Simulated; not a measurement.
# Borazine (B₃N₃H₆): one molecule under many settings, part 2 of 2

Gaussian basis; the settings change from run to run.

## (7) wB97M-V/def2-mTZVP

in.yaml reads:

```yaml
crystal:
  periodic: [false, false, false]
  atoms:
    - {symbol: B, position_ang: [-0.725589, -1.223232, 0.253643]}
    - {symbol: N, position_ang: [0.524172, -0.956613, 0.883313]}
    - {symbol: B, position_ang: [1.265111, 0.238618, 0.655503]}
    - {symbol: N, position_ang: [0.704958, 1.188451, -0.246434]}
    - {symbol: B, position_ang: [-0.539519, 0.984618, -0.909151]}
    - {symbol: N, position_ang: [-1.229157, -0.231814, -0.636832]}
    - {symbol: H, position_ang: [-1.326893, -2.236959, 0.463839]}
    - {symbol: H, position_ang: [0.899845, -1.642237, 1.516363]}
    - {symbol: H, position_ang: [2.313564, 0.436334, 1.198685]}
    - {symbol: H, position_ang: [1.210211, 2.040203, -0.423075]}
    - {symbol: H, position_ang: [-0.986623, 1.800589, -1.662597]}
    - {symbol: H, position_ang: [-2.110080, -0.397958, -1.093267]}
basis:
  gaussian: {orbitals: def2-mTZVP}
hamiltonian: {xc: {name: wB97M-V}}
```

Launch:

```bash
dft run in.yaml --threads 4 --pin off --events-out ev --progress --plain --max-ram 10444MiB
```

The program printed:

```text
Functional definition: wB97M-V
  name "wB97M-V"
  cite "Mardirossian & Head-Gordon, J. Chem. Phys. 144, 214110 (2016) doi:10.1063/1.4952647"
  cite "Becke, J. Chem. Phys. 107, 8554 (1997) doi:10.1063/1.475007"
  cite "Vydrov & Van Voorhis, J. Chem. Phys. 133, 244103 (2010) doi:10.1063/1.3521275"
  # Of w^i u^j: cxij and so on, Table III.
  parameter omega = 0.3/bohr
  parameter cx = 0.15
  parameter cx01 = 1.007
  parameter cx10 = 0.259
  parameter css00 = 0.443
  parameter css04 = -1.437
  parameter css10 = -4.535
  parameter css20 = -3.390
  parameter css43 = 4.278
  parameter cos00 = 1.000
  parameter cos10 = 1.358
  parameter cos20 = 2.924
  parameter cos21 = -8.812
  parameter cos60 = -1.390
  parameter cos61 = 9.142
  parameter b = 6.0
  parameter c = 0.01
  gx(w, u) = 1 - cx + cx01*u + cx10*w
  gss(w, u) = css00 + css04*u^4 + css10*w + css20*w^2 + css43*w^4*u^3
  gos(w, u) = cos00 + cos10*w + (cos20 + cos21*u)*w^2 + (cos60 + cos61*u)*w^6
  exchange = spin_sum(e_x_unif_sr(omega)*gx(b97_w, b97_u_x)) + cx*exact_x_sr(omega) + exact_x_lr(omega)
  correlation = spin_sum(e_c_pw_mod_same_spin*gss(b97_w, b97_u_same))
      + integral(e_c_pw_mod_opposite_spin*gos(b97_w_opposite, b97_u_opposite)) + vv10(b, c)
1200 factors; their error is unknown
314 factors; integrals over basis functions are off by at most 5.9e-6 eV
mean field evaluation 1: about -6592.1787 eV, gradient 7.5e1 eV
mean field evaluation 2: about -6593.2980 eV, gradient 7.1e1 eV
mean field evaluation 4: about -6602.6455 eV, gradient 5.7e-1 eV
mean field evaluation 8: about -6602.6296 eV, gradient 2.3e-1 eV
mean field evaluation 16: about -6602.6298 eV, gradient 1.1e-5 eV
mean field -6602.62975175 eV, -242.6421679538 hartree, gradient 1.1e-5 eV, S^2 0.000000; 0 other end points of the search recorded, 0 dependent functions left out
reference -6602.62981183 eV, -242.6421701617 hartree; 21, 21 occupied and 111, 111 virtual orbitals, 1200 factors
Total energy: -6602.62981183 eV, -242.6421701617 hartree
```

Wall time 2.1 s (4 threads of Intel Xeon 6975P-C, shared host); peak memory 0.47 GiB.

## (8) HF/cc-pVTZ

in.yaml: that of step 7 with these lines changed.

```diff
@@ -16,3 +16,3 @@
 basis:
-  gaussian: {orbitals: def2-mTZVP}
-hamiltonian: {xc: {name: wB97M-V}}
+  gaussian: {orbitals: cc-pVTZ}
+hamiltonian: {xc: {name: HF}}
```

Launched as before.

The program printed:

```text
Functional definition: HF
  name "HF"
  cite "Fock, Z. Phys. 61, 126 (1930) doi:10.1007/BF01340294"
  parent pbe
  exchange = exact_x
  correlation = 0
1776 factors; their error is unknown
mean field evaluation 1: about -6558.6618 eV, gradient 5.2e1 eV
mean field evaluation 2: about -6563.0435 eV, gradient 2.7e1 eV
mean field evaluation 4: about -6564.5134 eV, gradient 3.4e-1 eV
mean field evaluation 8: about -6564.5621 eV, gradient 1.6e-5 eV
mean field -6564.56213299 eV, -241.2432087672 hartree, gradient 1.6e-5 eV, S^2 0.000000; 0 other end points of the search recorded, 0 dependent functions left out
reference -6564.56213299 eV, -241.2432087672 hartree; 21, 21 occupied and 243, 243 virtual orbitals, 1776 factors
Total energy: -6564.56213299 eV, -241.2432087672 hartree
```

Run time: 0.75 s. Hardware: 4 threads of Intel Xeon 6975P-C, shared host; peak memory 0.55 GiB.

## (9) SVWN5/x2c-TZVPPall

Set apart from the defaults: charge +1, multiplicity 2.

in.yaml: that of step 8 with these lines changed.

```diff
@@ -16,3 +16,5 @@
 basis:
-  gaussian: {orbitals: cc-pVTZ}
-hamiltonian: {xc: {name: HF}}
+  gaussian: {orbitals: x2c-TZVPPall}
+total_charge: 1
+magnetization: {spin_polarized: true, initial_magnetization: 1}
+hamiltonian: {xc: {name: SVWN5}}
```

The command is unchanged.

The program printed:

```text
Functional definition: SVWN5
  name "SVWN5"
  cite "Dirac, Proc. Camb. Phil. Soc. 26, 376 (1930) doi:10.1017/S0305004100016108"
  cite "Slater, Phys. Rev. 81, 385 (1951) doi:10.1103/PhysRev.81.385"
  cite "Vosko, Wilk & Nusair, Can. J. Phys. 58, 1200 (1980) doi:10.1139/p80-159"
  exchange = slater_x
  correlation = vwn5_c
1329 factors; their error is unknown
mean field evaluation 1: about -6503.4888 eV, gradient 9.5e1 eV
mean field evaluation 2: about -6391.3055 eV, gradient 1.7e2 eV
mean field evaluation 4: about -6529.6199 eV, gradient 3.5e1 eV
mean field evaluation 8: about -6537.7178 eV, gradient 1.5e1 eV
mean field evaluation 16: about -6538.8452 eV, gradient 6.0e-1 eV
mean field evaluation 32: about -6537.7628 eV, gradient 1.5e1 eV
mean field evaluation 64: about -6538.8437 eV, gradient 5.4e-2 eV
mean field evaluation 96: about -6538.8500 eV, gradient 1.2e-3 eV
mean field evaluation 128: about -6538.7896 eV, gradient 2.9e0 eV
mean field evaluation 160: about -6538.8419 eV, gradient 2.4e-1 eV
mean field -6538.85005673 eV, -240.2983073931 hartree, gradient 4.1e-6 eV, S^2 0.752874; 20 other end points of the search recorded, 0 dependent functions left out
reference -6538.85010355 eV, -240.2983091137 hartree; 21, 20 occupied and 249, 250 virtual orbitals, 1329 factors
Total energy: -6538.85010355 eV, -240.2983091137 hartree
Relativity: scalar
```

It took 17 s on 4 threads of Intel Xeon 6975P-C, shared host; peak memory 1 GiB.

⟨S²⟩ 0.753.

## (10) B3LYP5/def2-SVPD

This run has multiplicity 3.

in.yaml: that of step 9 with these lines changed.

```diff
@@ -16,5 +16,5 @@
 basis:
-  gaussian: {orbitals: x2c-TZVPPall}
-total_charge: 1
-magnetization: {spin_polarized: true, initial_magnetization: 1}
-hamiltonian: {xc: {name: SVWN5}}
+  gaussian: {orbitals: def2-SVPD}
+magnetization: {spin_polarized: true, initial_magnetization: 2}
+hamiltonian: {xc: {name: B3LYP5}}
+output: {forces: true}
```

Same command.

The program printed:

```text
Functional definition: B3LYP5
  name "B3LYP5"
  cite "Stephens, Devlin, Chabalowski & Frisch, J. Phys. Chem. 98, 11623 (1994) doi:10.1021/j100096a001"
  cite "Becke, Phys. Rev. A 38, 3098 (1988) doi:10.1103/PhysRevA.38.3098"
  cite "Lee, Yang & Parr, Phys. Rev. B 37, 785 (1988) doi:10.1103/PhysRevB.37.785"
  cite "Vosko, Wilk & Nusair, Can. J. Phys. 58, 1200 (1980) doi:10.1139/p80-159"
  parameter a0 = 0.2
  parameter ax = 0.72
  parameter ac = 0.81
  exchange = (1 - a0 - ax)*slater_x + ax*b88_x + a0*exact_x
  correlation = (1 - ac)*vwn5_c + ac*lyp_c
1386 factors; their error is unknown
mean field evaluation 1: about -6578.4028 eV, gradient 4.8e1 eV
mean field evaluation 2: about -6551.6798 eV, gradient 8.3e1 eV
mean field evaluation 4: about -6588.2710 eV, gradient 1.1e1 eV
mean field evaluation 8: about -6588.7991 eV, gradient 1.6e-1 eV
mean field evaluation 16: about -6588.7791 eV, gradient 4.4e-2 eV
mean field evaluation 32: about -6588.7794 eV, gradient 5.7e-5 eV
mean field evaluation 64: about -6588.7206 eV, gradient 5.1e-1 eV
mean field evaluation 96: about -6588.7793 eV, gradient 1.3e-4 eV
mean field evaluation 128: about -6587.9612 eV, gradient 3.6e0 eV
mean field -6588.77941008 eV, -242.1331772853 hartree, gradient 2.4e-8 eV, S^2 2.006444; 10 other end points of the search recorded, 0 dependent functions left out
the calculation of the forces begins
reference -6588.77970699 eV, -242.1331881967 hartree; 22, 20 occupied and 146, 148 virtual orbitals, 1386 factors
Total energy: -6588.77970699 eV, -242.1331881967 hartree
Atom 0 at    -0.725589    -1.223232     0.253643 Å, force    -3.348935    -0.461020    -1.833987 eV/Å
Atom 1 at     0.524172    -0.956613     0.883313 Å, force     0.645254    -1.178241     1.087681 eV/Å
Atom 2 at     1.265111     0.238618     0.655503 Å, force     1.788254     3.310363    -0.796716 eV/Å
Atom 3 at     0.704958     1.188451    -0.246434 Å, force     2.109442    -1.080703     1.949918 eV/Å
Atom 4 at    -0.539519     0.984618    -0.909151 Å, force    -1.305290     2.381879    -2.199196 eV/Å
Atom 5 at    -1.229157    -0.231814    -0.636832 Å, force    -0.054357    -2.670236     1.513247 eV/Å
Atom 6 at    -1.326893    -2.236959     0.463839 Å, force     0.054256    -0.073819     0.076791 eV/Å
Atom 7 at     0.899845    -1.642237     1.516363 Å, force     0.166817    -0.304315     0.281147 eV/Å
Atom 8 at     2.313564     0.436334     1.198685 Å, force     0.034511    -0.088208     0.072831 eV/Å
Atom 9 at     1.210211     2.040203    -0.423075 Å, force     0.182171     0.214657    -0.010090 eV/Å
Atom 10 at    -0.986623     1.800589    -1.662597 Å, force    -0.026766     0.048954    -0.045280 eV/Å
Atom 11 at    -2.110080    -0.397958    -1.093267 Å, force    -0.245355    -0.099311    -0.096347 eV/Å
Dipole moment:     0.188648    -0.344421     0.317974 e Å
```

Run time: 26 s. Hardware: 4 threads of Intel Xeon 6975P-C, shared host; peak memory 0.81 GiB.

Largest force 3.846 eV/Å, dipole 2.43 D, ⟨S²⟩ 2.006.

## (11) The runs in one table

| level | charge | multiplicity | geometry | functions | energy (eV) | time |
| --- | --- | --- | --- | --- | --- | --- |
| SVWN5/def2-SVP | 0 | 1 | shaken | 114 | -6538.510 | 0.4 s |
| B2GP-PLYP/aug-pcseg-2 | 1 | 2 | relaxed | 414 | -6588.488 | 6.4 min |
| PBE0/6-31++G** | 1 | 2 | scaled | 150 | -6575.961 | 11 s |
| wB97X-V/6-31++G** | 0 | 1 | scaled | 150 | -6598.030 | 3.2 s |
| rPW86-PBE/ANO-RCC-VTZP | 0 | 1 | relaxed | 264 | -6623.624 | 7 s |
| wB97M-V/def2-mTZVP | 0 | 1 | relaxed | 132 | -6602.630 | 2.1 s |
| HF/cc-pVTZ | 0 | 1 | relaxed | 264 | -6564.562 | 0.75 s |
| SVWN5/x2c-TZVPPall | 1 | 2 | relaxed | 270 | -6538.850 | 17 s |
| B3LYP5/def2-SVPD | 0 | 3 | relaxed | 168 | -6588.780 | 26 s |

## (12) Outcome

What follows sums up all 2 parts.

```
                                         quantity                           value
                                             runs                               9
                                         quickest           SVWN5/def2-SVP, 0.4 s
                                          slowest  B2GP-PLYP/aug-pcseg-2, 6.4 min
spread of total energies, same state and geometry                         59.1 eV
```

In words: Run time spans a factor of 965, from SVWN5/def2-SVP to B2GP-PLYP/aug-pcseg-2. The jobs differ in tasks and options as well as level. Total energies at one charge and spin differ by 59 eV between levels, so only differences within one level mean anything. At the PBE0-D4/def2-TZVP geometry and in the same state, runs without warnings or point charges leave forces up to 0.50 eV/Å (rPW86-PBE/ANO-RCC-VTZP), against 5.5 eV/Å where the atoms were moved.
